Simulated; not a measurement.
With DFT-PBE with PAW potentials, WSe₂ in the hexagonal phase (P6_3/mmc; W on 2c, Se on 4f) relaxes to a = 3.321 Å, c = 15.269 Å. W has 6 nearest neighbours from 2.55 Å (trigonal prismatic); Se has 3 nearest neighbours from 2.55 Å (trigonal pyramidal). Against the elements it lies at -0.56 eV/atom, with no fitted shifts.

The Kohn–Sham gap is 1.47 eV (indirect). The valence maximum lies at K and the conduction minimum on the K–Γ line, 48 % of the way from K (6 equivalent valleys). The electron mass is 0.56, 0.70, 0.78 mₑ (principal values). The hole mass is 0.44, 0.44, 5.8 mₑ (principal values).

Measured, for comparison: gap (eV) 1.20 [bulk 2H; room temperature; as given in Carlos M. O. Bastos, Rafael Besse, Juarez L. F. Da Silva et al., Physical Review Materials (2019), arXiv:1903.08112] against 1.47 (no spin–orbit coupling); a (Å) 3.282 [room temperature; 300 K; as given in arXiv:1605.07067] against 3.321; c (Å) 12.960 [room temperature; 300 K; as given in arXiv:1605.07067] against 15.269 (so far off that another phase or state, or a fault of the measured value, is possible). The calculation is for a static lattice.

The cell was relaxed with PBE under the symmetry of its start. No spin polarisation was allowed. The volume lies over 15 % above that of the usual cell of this phase: another minimum, or an error of the functional. A crystal of weakly bound layers computed without a dispersion correction: the cell and the soft elastic constants depend strongly on that. The references are the lowest solids computed at this level, not always the standard phases. Spin–orbit coupling is left out wherever it is not named.

Potentials: the later of the program's two PAW sets.
